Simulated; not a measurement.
In PBE in a plane-wave PAW code, Bi in the A7 (α-As type) structure (R-3m) relaxes to a = 4.583 Å, c = 12.165 Å.

Electronic character: no gap, with almost no states at the Fermi level (zero-gap or semimetallic). Gap from PBE with spin–orbit coupling: none (metallic).

An equation-of-state fit gives a bulk modulus of 26.0 GPa.

Measured, for comparison: V (Å³/atom) 35.13 [static lattice; 0 K; as given in K. Lejaeghere, V. Van Speybroeck, G. Van Oost et al., Critical reviews in solid state and materials sciences (2013), arXiv:1204.2733] against 36.88; B₀ (GPa) 32.1 [static lattice; 0 K; as given in K. Lejaeghere, V. Van Speybroeck, G. Van Oost et al., Critical reviews in solid state and materials sciences (2013), arXiv:1204.2733] against 26.0. The calculation is for a static lattice.

Symmetry was held in the PBE relaxation. Axis ratios of metals converge slowly with the k-mesh, so a and c are less sure than the volume. Spin–orbit coupling is left out wherever it is not named.

Potentials: the earlier of the program's two PAW sets.
